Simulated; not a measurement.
According to HSE06 in a plane-wave PAW code, ZnGeP₂ in the chalcopyrite structure (I-42d) relaxes to a = 5.474 Å, c = 10.742 Å. Ge has 4 nearest neighbours from 2.33 Å (tetrahedral); Zn has 4 nearest neighbours from 2.38 Å (tetrahedral); P has 4 nearest neighbours from 2.33 Å (tetrahedral).

The Kohn–Sham gap is 1.93 eV (indirect). The valence maximum lies at Γ and the conduction minimum on the M–S line, 37 % of the way from M (4 equivalent valleys). Gap from HSE06 with spin–orbit coupling: 1.92 eV (at the special points and the edges found without it).

An equation-of-state fit gives a bulk modulus of 83.0 GPa. Bader charges are Ge +0.83, Zn +0.68, P -0.76 e.

Measured, for comparison: gap (eV) 2.05 [pseudodirect; temperature not stated; sources disagree; as given in Sergey N. Rashkeev, Sukit Limpijumnong, Walter R. L. Lambrecht, Physical review. B, Condensed matter (1999), arXiv:cond-mat/9809378] against 1.93 (1.92 with spin–orbit coupling); a (Å) 5.463 [temperature not stated; as given in Sergey N. Rashkeev, Sukit Limpijumnong, Walter R. L. Lambrecht, Physical review. B, Condensed matter (1999), arXiv:cond-mat/9809378] against 5.474; c (Å) 10.740 [temperature not stated; as given in Sergey N. Rashkeev, Sukit Limpijumnong, Walter R. L. Lambrecht, Physical review. B, Condensed matter (1999), arXiv:cond-mat/9809378] against 10.742. The calculation is for a static lattice.

The cell was relaxed with HSE06 under the symmetry of its start. The hybrid was solved on a coarse mesh, the path and, where they were found, the r²SCAN edge points; its band edges are the extreme levels among these. Scalar-relativistic: spin–orbit coupling is off unless named, which matters more the heavier the elements.

Potentials: the later of the program's two PAW sets.
